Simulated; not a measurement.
# Al₂H (quartet): B3LYP, r2SCANh over a scan of the distance Al1–H3, 6-31G

Aim: run Al₂H (quartet) with these functionals over a scan of the distance Al1–H3, and hold them against the top wave-function level at the same points.

Program: an electronic-structure code, Gaussian basis. Level of theory: 6-31G, all electrons in the functionals. These are calculated values, not measurements.

The runs, in order: B3LYP, r2SCANh, at 1.253 Å; 1.429 Å; 1.583 Å; 1.718 Å; 1.934 Å; 2.206 Å; 2.539 Å; 2.970 Å; 3.477 Å; 4.371 Å; 5.440 Å.

19 further runs of the same task are left out: 17 that didn't finish, 2 set aside as unsound or not needed.

## Step 1: What is computed

The geometry derives from a PBE0/def2-TZVP stationary point (not a proven minimum). One bond is set to the value named and the two fragments are kept rigid.

3 atoms, charge 0, spin multiplicity 4.

Atoms are counted from 1 here; the program's logs count them from 0.

Bond lengths: Al1–Al2 2.360 Å, Al1–H3 1.583 Å. Angles: Al2–Al1–H3 180.0°.

No dispersion term is added. B3LYP takes the VWN-RPA correlation.

The geometry shown and the zero of energy belong to the point 1.583 Å. The yardstick, FCI, and other wave-function levels (R restricted, U unrestricted, valence and pair active spaces) come from earlier runs.

## Step 2: B3LYP, 1.253 Å

Input file in.yaml:

```yaml
crystal:
  periodic: [false, false, false]
  atoms:
    - {symbol: Al, position_ang: [0.000000, 0.000000, 0.369139]}
    - {symbol: Al, position_ang: [0.000000, 0.000000, -1.991277]}
    - {symbol: H, position_ang: [0.000000, 0.000000, 1.622139]}
basis:
  gaussian: {orbitals: 6-31G}
magnetization: {spin_polarized: true, initial_magnetization: 3}
hamiltonian: {xc: {name: B3LYP}}
```

Command:

```console
> dft run in.yaml --threads 1 --pin off --events-out ev --progress --plain --max-ram 2393MiB
```

What it wrote:

```text
Functional definition: B3LYP
  name "B3LYP"
  cite "Stephens, Devlin, Chabalowski & Frisch, J. Phys. Chem. 98, 11623 (1994) doi:10.1021/j100096a001"
  cite "Becke, Phys. Rev. A 38, 3098 (1988) doi:10.1103/PhysRevA.38.3098"
  cite "Lee, Yang & Parr, Phys. Rev. B 37, 785 (1988) doi:10.1103/PhysRevB.37.785"
  cite "Vosko, Wilk & Nusair, Can. J. Phys. 58, 1200 (1980) doi:10.1139/p80-159"
  parameter a0 = 0.2
  parameter ax = 0.72
  parameter ac = 0.81
  exchange = (1 - a0 - ax)*slater_x + ax*b88_x + a0*exact_x
  correlation = (1 - ac)*vwn_rpa_c + ac*lyp_c
308 factors; integrals over basis functions are off by at most 1.7e-4 eV
mean field evaluation 1: about -13205.0240 eV, gradient 7.0e0 eV
mean field evaluation 2: about -13204.5194 eV, gradient 8.5e0 eV
mean field evaluation 4: about -13205.5979 eV, gradient 2.2e-1 eV
mean field evaluation 8: about -13205.6269 eV, gradient 2.4e-2 eV
mean field evaluation 16: about -13205.6269 eV, gradient 4.3e-5 eV
mean field -13205.62693609 eV, -485.2978388060 hartree, gradient 4.3e-5 eV, S^2 3.752480; 0 other end points of the search recorded, 0 dependent functions left out
reference -13205.62713171 eV, -485.2978459947 hartree; 15, 12 occupied and 13, 16 virtual orbitals, 308 factors
Total energy: -13205.62713171 eV, -485.2978459947 hartree
```

It took 2.4 s on 1 thread of Intel Xeon at 2.50GHz, shared host.

From the report: ⟨S²⟩ of the determinant 3.752 (pure quartet: 3.75).

## Step 3: B3LYP, 1.429 Å

Input file in.yaml:

```yaml
crystal:
  periodic: [false, false, false]
  atoms:
    - {symbol: Al, position_ang: [0.000000, 0.000000, 0.310472]}
    - {symbol: Al, position_ang: [0.000000, 0.000000, -2.049944]}
    - {symbol: H, position_ang: [0.000000, 0.000000, 1.739472]}
basis:
  gaussian: {orbitals: 6-31G}
magnetization: {spin_polarized: true, initial_magnetization: 3}
hamiltonian: {xc: {name: B3LYP}}
```

Launched as before.

What it wrote, cut to the lines that bear on the results:

```text
Functional definition: B3LYP
  name "B3LYP"
  cite "Stephens, Devlin, Chabalowski & Frisch, J. Phys. Chem. 98, 11623 (1994) doi:10.1021/j100096a001"
  cite "Becke, Phys. Rev. A 38, 3098 (1988) doi:10.1103/PhysRevA.38.3098"
  cite "Lee, Yang & Parr, Phys. Rev. B 37, 785 (1988) doi:10.1103/PhysRevB.37.785"
  cite "Vosko, Wilk & Nusair, Can. J. Phys. 58, 1200 (1980) doi:10.1139/p80-159"
[...]
308 factors; integrals over basis functions are off by at most 1.2e-4 eV
[...]
mean field -13206.62993570 eV, -485.3346983615 hartree, gradient 3.4e-5 eV, S^2 3.752455; 0 other end points of the search recorded, 0 dependent functions left out
reference -13206.63013608 eV, -485.3347057256 hartree; 15, 12 occupied and 13, 16 virtual orbitals, 308 factors
Total energy: -13206.63013608 eV, -485.3347057256 hartree
```

Run time: 2.5 s. Hardware: 1 thread of Intel Xeon at 2.50GHz, shared host.

From the report: ⟨S²⟩ of the determinant 3.752 (pure quartet: 3.75).

## Step 4: B3LYP, 1.583 Å

Input file in.yaml:

```yaml
crystal:
  periodic: [false, false, false]
  atoms:
    - {symbol: Al, position_ang: [0.000000, 0.000000, 0.259056]}
    - {symbol: Al, position_ang: [0.000000, 0.000000, -2.101360]}
    - {symbol: H, position_ang: [0.000000, 0.000000, 1.842303]}
basis:
  gaussian: {orbitals: 6-31G}
magnetization: {spin_polarized: true, initial_magnetization: 3}
hamiltonian: {xc: {name: B3LYP}}
```

The command is unchanged.

What it wrote, cut to the lines that bear on the results:

```text
Functional definition: B3LYP
  name "B3LYP"
  cite "Stephens, Devlin, Chabalowski & Frisch, J. Phys. Chem. 98, 11623 (1994) doi:10.1021/j100096a001"
  cite "Becke, Phys. Rev. A 38, 3098 (1988) doi:10.1103/PhysRevA.38.3098"
  cite "Lee, Yang & Parr, Phys. Rev. B 37, 785 (1988) doi:10.1103/PhysRevB.37.785"
  cite "Vosko, Wilk & Nusair, Can. J. Phys. 58, 1200 (1980) doi:10.1139/p80-159"
[...]
308 factors; integrals over basis functions are off by at most 1.4e-4 eV
[...]
mean field -13206.85513958 eV, -485.3429744515 hartree, gradient 2.3e-5 eV, S^2 3.752501; 0 other end points of the search recorded, 0 dependent functions left out
reference -13206.85534336 eV, -485.3429819405 hartree; 15, 12 occupied and 13, 16 virtual orbitals, 308 factors
Total energy: -13206.85534336 eV, -485.3429819405 hartree
```

Run time: 4.3 s. Hardware: 1 thread of Intel Xeon at 2.50GHz, shared host.

From the report: ⟨S²⟩ of the determinant 3.753 (pure quartet: 3.75).

## Step 5: B3LYP, 1.718 Å

Input file in.yaml:

```yaml
crystal:
  periodic: [false, false, false]
  atoms:
    - {symbol: Al, position_ang: [0.000000, 0.000000, -0.214139]}
    - {symbol: Al, position_ang: [0.000000, 0.000000, 2.146277]}
    - {symbol: H, position_ang: [0.000000, 0.000000, -1.932139]}
basis:
  gaussian: {orbitals: 6-31G}
magnetization: {spin_polarized: true, initial_magnetization: 3}
hamiltonian: {xc: {name: B3LYP}}
```

Launched as before.

What it wrote, cut to the lines that bear on the results:

```text
Functional definition: B3LYP
  name "B3LYP"
  cite "Stephens, Devlin, Chabalowski & Frisch, J. Phys. Chem. 98, 11623 (1994) doi:10.1021/j100096a001"
  cite "Becke, Phys. Rev. A 38, 3098 (1988) doi:10.1103/PhysRevA.38.3098"
  cite "Lee, Yang & Parr, Phys. Rev. B 37, 785 (1988) doi:10.1103/PhysRevB.37.785"
  cite "Vosko, Wilk & Nusair, Can. J. Phys. 58, 1200 (1980) doi:10.1139/p80-159"
[...]
308 factors; integrals over basis functions are off by at most 1.4e-4 eV
[...]
mean field -13206.78063370 eV, -485.3402364111 hartree, gradient 6.8e-5 eV, S^2 3.752739; 0 other end points of the search recorded, 0 dependent functions left out
reference -13206.78083811 eV, -485.3402439230 hartree; 15, 12 occupied and 13, 16 virtual orbitals, 308 factors
Total energy: -13206.78083811 eV, -485.3402439230 hartree
```

It took 4.1 s on 1 thread of Intel Xeon at 2.50GHz, shared host.

From the report: ⟨S²⟩ of the determinant 3.753 (pure quartet: 3.75).

From 1.583 Å: +7.2 kJ/mol.

## Step 6: B3LYP, 1.934 Å

Input file in.yaml:

```yaml
crystal:
  periodic: [false, false, false]
  atoms:
    - {symbol: Al, position_ang: [0.000000, 0.000000, 0.142139]}
    - {symbol: Al, position_ang: [0.000000, 0.000000, -2.218277]}
    - {symbol: H, position_ang: [0.000000, 0.000000, 2.076139]}
basis:
  gaussian: {orbitals: 6-31G}
magnetization: {spin_polarized: true, initial_magnetization: 3}
hamiltonian: {xc: {name: B3LYP}}
```

Same command.

What it wrote, cut to the lines that bear on the results:

```text
Functional definition: B3LYP
  name "B3LYP"
  cite "Stephens, Devlin, Chabalowski & Frisch, J. Phys. Chem. 98, 11623 (1994) doi:10.1021/j100096a001"
  cite "Becke, Phys. Rev. A 38, 3098 (1988) doi:10.1103/PhysRevA.38.3098"
  cite "Lee, Yang & Parr, Phys. Rev. B 37, 785 (1988) doi:10.1103/PhysRevB.37.785"
  cite "Vosko, Wilk & Nusair, Can. J. Phys. 58, 1200 (1980) doi:10.1139/p80-159"
[...]
308 factors; integrals over basis functions are off by at most 1.2e-4 eV
[...]
mean field -13206.40253854 eV, -485.3263416701 hartree, gradient 3.9e-5 eV, S^2 3.754719; 0 other end points of the search recorded, 0 dependent functions left out
reference -13206.40274011 eV, -485.3263490777 hartree; 15, 12 occupied and 13, 16 virtual orbitals, 308 factors
Total energy: -13206.40274011 eV, -485.3263490777 hartree
```

Wall time 2.8 s (1 thread of Intel Xeon at 2.50GHz, shared host).

From the report: ⟨S²⟩ of the determinant 3.755 (pure quartet: 3.75).

From 1.583 Å: +43.7 kJ/mol.

## Step 7: B3LYP, 2.206 Å

Input file in.yaml:

```yaml
crystal:
  periodic: [false, false, false]
  atoms:
    - {symbol: Al, position_ang: [0.000000, 0.000000, 0.051472]}
    - {symbol: Al, position_ang: [0.000000, 0.000000, -2.308944]}
    - {symbol: H, position_ang: [0.000000, 0.000000, 2.257472]}
basis:
  gaussian: {orbitals: 6-31G}
magnetization: {spin_polarized: true, initial_magnetization: 3}
hamiltonian: {xc: {name: B3LYP}}
```

Launched as before.

What it wrote, cut to the lines that bear on the results:

```text
Functional definition: B3LYP
  name "B3LYP"
  cite "Stephens, Devlin, Chabalowski & Frisch, J. Phys. Chem. 98, 11623 (1994) doi:10.1021/j100096a001"
  cite "Becke, Phys. Rev. A 38, 3098 (1988) doi:10.1103/PhysRevA.38.3098"
  cite "Lee, Yang & Parr, Phys. Rev. B 37, 785 (1988) doi:10.1103/PhysRevB.37.785"
  cite "Vosko, Wilk & Nusair, Can. J. Phys. 58, 1200 (1980) doi:10.1139/p80-159"
[...]
308 factors; integrals over basis functions are off by at most 1.1e-4 eV
[...]
mean field -13205.79637349 eV, -485.3040655156 hartree, gradient 6.1e-5 eV, S^2 3.770418; 0 other end points of the search recorded, 0 dependent functions left out
reference -13205.79657639 eV, -485.3040729719 hartree; 15, 12 occupied and 13, 16 virtual orbitals, 308 factors
Total energy: -13205.79657639 eV, -485.3040729719 hartree
```

Run time: 3.8 s. Hardware: 1 thread of Intel Xeon at 2.50GHz, shared host.

From the report: ⟨S²⟩ of the determinant 3.770 (pure quartet: 3.75).

From 1.583 Å: +102.2 kJ/mol.

## Step 8: B3LYP, 2.539 Å

Input file in.yaml:

```yaml
crystal:
  periodic: [false, false, false]
  atoms:
    - {symbol: Al, position_ang: [0.000000, 0.000000, -0.059528]}
    - {symbol: Al, position_ang: [0.000000, 0.000000, -2.419944]}
    - {symbol: H, position_ang: [0.000000, 0.000000, 2.479472]}
basis:
  gaussian: {orbitals: 6-31G}
magnetization: {spin_polarized: true, initial_magnetization: 3}
hamiltonian: {xc: {name: B3LYP}}
```

The command is unchanged.

What it wrote, cut to the lines that bear on the results:

```text
Functional definition: B3LYP
  name "B3LYP"
  cite "Stephens, Devlin, Chabalowski & Frisch, J. Phys. Chem. 98, 11623 (1994) doi:10.1021/j100096a001"
  cite "Becke, Phys. Rev. A 38, 3098 (1988) doi:10.1103/PhysRevA.38.3098"
  cite "Lee, Yang & Parr, Phys. Rev. B 37, 785 (1988) doi:10.1103/PhysRevB.37.785"
  cite "Vosko, Wilk & Nusair, Can. J. Phys. 58, 1200 (1980) doi:10.1139/p80-159"
[...]
308 factors; integrals over basis functions are off by at most 1.1e-4 eV
[...]
mean field -13205.21581082 eV, -485.2827302307 hartree, gradient 3.1e-5 eV, S^2 3.809638; 1 other end points of the search recorded, 0 dependent functions left out
reference -13205.21601126 eV, -485.2827375970 hartree; 15, 12 occupied and 13, 16 virtual orbitals, 308 factors
Total energy: -13205.21601126 eV, -485.2827375970 hartree
```

Wall time 3.4 s (1 thread of Intel Xeon at 2.50GHz, shared host).

From the report: ⟨S²⟩ of the determinant 3.810 (pure quartet: 3.75).

From 1.583 Å: +158.2 kJ/mol.

## Step 9: B3LYP, 2.970 Å

Input file in.yaml:

```yaml
crystal:
  periodic: [false, false, false]
  atoms:
    - {symbol: Al, position_ang: [0.000000, 0.000000, -0.203195]}
    - {symbol: Al, position_ang: [0.000000, 0.000000, -2.563611]}
    - {symbol: H, position_ang: [0.000000, 0.000000, 2.766805]}
basis:
  gaussian: {orbitals: 6-31G}
magnetization: {spin_polarized: true, initial_magnetization: 3}
hamiltonian: {xc: {name: B3LYP}}
```

Same command.

What it wrote, cut to the lines that bear on the results:

```text
Functional definition: B3LYP
  name "B3LYP"
  cite "Stephens, Devlin, Chabalowski & Frisch, J. Phys. Chem. 98, 11623 (1994) doi:10.1021/j100096a001"
  cite "Becke, Phys. Rev. A 38, 3098 (1988) doi:10.1103/PhysRevA.38.3098"
  cite "Lee, Yang & Parr, Phys. Rev. B 37, 785 (1988) doi:10.1103/PhysRevB.37.785"
  cite "Vosko, Wilk & Nusair, Can. J. Phys. 58, 1200 (1980) doi:10.1139/p80-159"
[...]
308 factors; integrals over basis functions are off by at most 1.3e-4 eV
[...]
mean field -13204.87707632 eV, -485.2702819678 hartree, gradient 1.6e-5 eV, S^2 3.788149; 6 other end points of the search recorded, 0 dependent functions left out
reference -13204.87727782 eV, -485.2702893727 hartree; 15, 12 occupied and 13, 16 virtual orbitals, 308 factors
Total energy: -13204.87727782 eV, -485.2702893727 hartree
```

Wall time 6.5 s (1 thread of Intel Xeon at 2.50GHz, shared host).

From the report: ⟨S²⟩ of the determinant 3.788 (pure quartet: 3.75).

From 1.583 Å: +190.9 kJ/mol.

## Step 10: B3LYP, 3.477 Å

Input file in.yaml:

```yaml
crystal:
  periodic: [false, false, false]
  atoms:
    - {symbol: Al, position_ang: [0.000000, 0.000000, -0.372195]}
    - {symbol: Al, position_ang: [0.000000, 0.000000, -2.732611]}
    - {symbol: H, position_ang: [0.000000, 0.000000, 3.104805]}
basis:
  gaussian: {orbitals: 6-31G}
magnetization: {spin_polarized: true, initial_magnetization: 3}
hamiltonian: {xc: {name: B3LYP}}
```

The command is unchanged.

What it wrote, cut to the lines that bear on the results:

```text
Functional definition: B3LYP
  name "B3LYP"
  cite "Stephens, Devlin, Chabalowski & Frisch, J. Phys. Chem. 98, 11623 (1994) doi:10.1021/j100096a001"
  cite "Becke, Phys. Rev. A 38, 3098 (1988) doi:10.1103/PhysRevA.38.3098"
  cite "Lee, Yang & Parr, Phys. Rev. B 37, 785 (1988) doi:10.1103/PhysRevB.37.785"
  cite "Vosko, Wilk & Nusair, Can. J. Phys. 58, 1200 (1980) doi:10.1139/p80-159"
[...]
308 factors; integrals over basis functions are off by at most 2.0e-4 eV
[...]
mean field -13204.77055742 eV, -485.2663674703 hartree, gradient 3.0e-6 eV, S^2 3.758714; 6 other end points of the search recorded, 0 dependent functions left out
reference -13204.77077144 eV, -485.2663753353 hartree; 15, 12 occupied and 13, 16 virtual orbitals, 308 factors
Total energy: -13204.77077144 eV, -485.2663753353 hartree
```

Wall time 6 s (1 thread of Intel Xeon at 2.50GHz, shared host).

From the report: ⟨S²⟩ of the determinant 3.759 (pure quartet: 3.75).

From 1.583 Å: +201.1 kJ/mol.

## Step 11: B3LYP, 4.371 Å

Input file in.yaml:

```yaml
crystal:
  periodic: [false, false, false]
  atoms:
    - {symbol: Al, position_ang: [0.000000, 0.000000, -0.670195]}
    - {symbol: Al, position_ang: [0.000000, 0.000000, -3.030611]}
    - {symbol: H, position_ang: [0.000000, 0.000000, 3.700805]}
basis:
  gaussian: {orbitals: 6-31G}
magnetization: {spin_polarized: true, initial_magnetization: 3}
hamiltonian: {xc: {name: B3LYP}}
```

Same command.

What it wrote, cut to the lines that bear on the results:

```text
Functional definition: B3LYP
  name "B3LYP"
  cite "Stephens, Devlin, Chabalowski & Frisch, J. Phys. Chem. 98, 11623 (1994) doi:10.1021/j100096a001"
  cite "Becke, Phys. Rev. A 38, 3098 (1988) doi:10.1103/PhysRevA.38.3098"
  cite "Lee, Yang & Parr, Phys. Rev. B 37, 785 (1988) doi:10.1103/PhysRevB.37.785"
  cite "Vosko, Wilk & Nusair, Can. J. Phys. 58, 1200 (1980) doi:10.1139/p80-159"
[...]
309 factors; integrals over basis functions are off by at most 1.0e-4 eV
[...]
mean field -13204.73682262 eV, -485.2651277391 hartree, gradient 2.6e-6 eV, S^2 3.752835; 6 other end points of the search recorded, 0 dependent functions left out
reference -13204.73705065 eV, -485.2651361190 hartree; 15, 12 occupied and 13, 16 virtual orbitals, 309 factors
Total energy: -13204.73705065 eV, -485.2651361190 hartree
```

Wall time 7 s (1 thread of Intel Xeon at 2.50GHz, shared host).

From the report: ⟨S²⟩ of the determinant 3.753 (pure quartet: 3.75).

From 1.583 Å: +204.4 kJ/mol.

## Step 12: B3LYP, 5.440 Å

Input file in.yaml:

```yaml
crystal:
  periodic: [false, false, false]
  atoms:
    - {symbol: Al, position_ang: [0.000000, 0.000000, -1.026528]}
    - {symbol: Al, position_ang: [0.000000, 0.000000, -3.386944]}
    - {symbol: H, position_ang: [0.000000, 0.000000, 4.413472]}
basis:
  gaussian: {orbitals: 6-31G}
magnetization: {spin_polarized: true, initial_magnetization: 3}
hamiltonian: {xc: {name: B3LYP}}
```

Launched as before.

What it wrote, cut to the lines that bear on the results:

```text
Functional definition: B3LYP
  name "B3LYP"
  cite "Stephens, Devlin, Chabalowski & Frisch, J. Phys. Chem. 98, 11623 (1994) doi:10.1021/j100096a001"
  cite "Becke, Phys. Rev. A 38, 3098 (1988) doi:10.1103/PhysRevA.38.3098"
  cite "Lee, Yang & Parr, Phys. Rev. B 37, 785 (1988) doi:10.1103/PhysRevB.37.785"
  cite "Vosko, Wilk & Nusair, Can. J. Phys. 58, 1200 (1980) doi:10.1139/p80-159"
[...]
308 factors; integrals over basis functions are off by at most 2.2e-4 eV
[...]
mean field -13204.72697216 eV, -485.2647657414 hartree, gradient 6.5e-6 eV, S^2 3.752484; 6 other end points of the search recorded, 0 dependent functions left out
reference -13204.72723033 eV, -485.2647752289 hartree; 15, 12 occupied and 13, 16 virtual orbitals, 308 factors
Total energy: -13204.72723033 eV, -485.2647752289 hartree
```

It took 6 s on 1 thread of Intel Xeon at 2.50GHz, shared host.

From the report: ⟨S²⟩ of the determinant 3.752 (pure quartet: 3.75).

From 1.583 Å: +205.3 kJ/mol.

## Step 13: r2SCANh, 1.253 Å

Input file in.yaml:

```yaml
crystal:
  periodic: [false, false, false]
  atoms:
    - {symbol: Al, position_ang: [0.000000, 0.000000, 0.369139]}
    - {symbol: Al, position_ang: [0.000000, 0.000000, -1.991277]}
    - {symbol: H, position_ang: [0.000000, 0.000000, 1.622139]}
basis:
  gaussian: {orbitals: 6-31G}
magnetization: {spin_polarized: true, initial_magnetization: 3}
hamiltonian: {xc: {name: r2SCANh}}
```

The command is unchanged.

What it wrote, cut to the lines that bear on the results:

```text
Functional definition: r2SCANh
  name "r2SCANh"
  cite "Bursch, Neugebauer, Ehlert & Grimme, J. Chem. Phys. 156, 134105 (2022) doi:10.1063/5.0086040"
  cite "Furness, Kaplan, Ning, Perdew & Sun, J. Phys. Chem. Lett. 11, 8208 (2020) doi:10.1021/acs.jpclett.0c02405"
  cite "Furness, Kaplan, Ning, Perdew & Sun, J. Phys. Chem. Lett. 11, 9248 (2020) doi:10.1021/acs.jpclett.0c03077"
  parent r2scan
[...]
308 factors; integrals over basis functions are off by at most 1.7e-4 eV
[...]
mean field -13203.15294589 eV, -485.2069213431 hartree, gradient 1.7e-5 eV, S^2 3.756735; 0 other end points of the search recorded, 0 dependent functions left out
reference -13203.15296091 eV, -485.2069218950 hartree; 15, 12 occupied and 13, 16 virtual orbitals, 308 factors
Total energy: -13203.15296091 eV, -485.2069218950 hartree
```

Run time: 3.8 s. Hardware: 1 thread of Intel Xeon at 2.50GHz, shared host.

From the report: ⟨S²⟩ of the determinant 3.757 (pure quartet: 3.75).

## Step 14: r2SCANh, 1.429 Å

Input file in.yaml:

```yaml
crystal:
  periodic: [false, false, false]
  atoms:
    - {symbol: Al, position_ang: [0.000000, 0.000000, 0.310472]}
    - {symbol: Al, position_ang: [0.000000, 0.000000, -2.049944]}
    - {symbol: H, position_ang: [0.000000, 0.000000, 1.739472]}
basis:
  gaussian: {orbitals: 6-31G}
magnetization: {spin_polarized: true, initial_magnetization: 3}
hamiltonian: {xc: {name: r2SCANh}}
```

The command is unchanged.

What it wrote, cut to the lines that bear on the results:

```text
Functional definition: r2SCANh
  name "r2SCANh"
  cite "Bursch, Neugebauer, Ehlert & Grimme, J. Chem. Phys. 156, 134105 (2022) doi:10.1063/5.0086040"
  cite "Furness, Kaplan, Ning, Perdew & Sun, J. Phys. Chem. Lett. 11, 8208 (2020) doi:10.1021/acs.jpclett.0c02405"
  cite "Furness, Kaplan, Ning, Perdew & Sun, J. Phys. Chem. Lett. 11, 9248 (2020) doi:10.1021/acs.jpclett.0c03077"
  parent r2scan
[...]
308 factors; integrals over basis functions are off by at most 1.2e-4 eV
[...]
mean field -13204.17230653 eV, -485.2443821554 hartree, gradient 1.6e-5 eV, S^2 3.756636; 0 other end points of the search recorded, 0 dependent functions left out
reference -13204.17232161 eV, -485.2443827099 hartree; 15, 12 occupied and 13, 16 virtual orbitals, 308 factors
Total energy: -13204.17232161 eV, -485.2443827099 hartree
```

It took 4 s on 1 thread of Intel Xeon at 2.50GHz, shared host.

From the report: ⟨S²⟩ of the determinant 3.757 (pure quartet: 3.75).

## Step 15: r2SCANh, 1.583 Å

Input file in.yaml:

```yaml
crystal:
  periodic: [false, false, false]
  atoms:
    - {symbol: Al, position_ang: [0.000000, 0.000000, 0.259056]}
    - {symbol: Al, position_ang: [0.000000, 0.000000, -2.101360]}
    - {symbol: H, position_ang: [0.000000, 0.000000, 1.842303]}
basis:
  gaussian: {orbitals: 6-31G}
magnetization: {spin_polarized: true, initial_magnetization: 3}
hamiltonian: {xc: {name: r2SCANh}}
```

Launched as before.

What it wrote, cut to the lines that bear on the results:

```text
Functional definition: r2SCANh
  name "r2SCANh"
  cite "Bursch, Neugebauer, Ehlert & Grimme, J. Chem. Phys. 156, 134105 (2022) doi:10.1063/5.0086040"
  cite "Furness, Kaplan, Ning, Perdew & Sun, J. Phys. Chem. Lett. 11, 8208 (2020) doi:10.1021/acs.jpclett.0c02405"
  cite "Furness, Kaplan, Ning, Perdew & Sun, J. Phys. Chem. Lett. 11, 9248 (2020) doi:10.1021/acs.jpclett.0c03077"
  parent r2scan
[...]
308 factors; integrals over basis functions are off by at most 1.4e-4 eV
[...]
mean field -13204.40189612 eV, -485.2528194172 hartree, gradient 1.1e-5 eV, S^2 3.756521; 0 other end points of the search recorded, 0 dependent functions left out
reference -13204.40191110 eV, -485.2528199679 hartree; 15, 12 occupied and 13, 16 virtual orbitals, 308 factors
Total energy: -13204.40191110 eV, -485.2528199679 hartree
```

It took 7 s on 1 thread of Intel Xeon at 2.50GHz, shared host.

From the report: ⟨S²⟩ of the determinant 3.757 (pure quartet: 3.75).

(Part 1 of 2 ends here.)
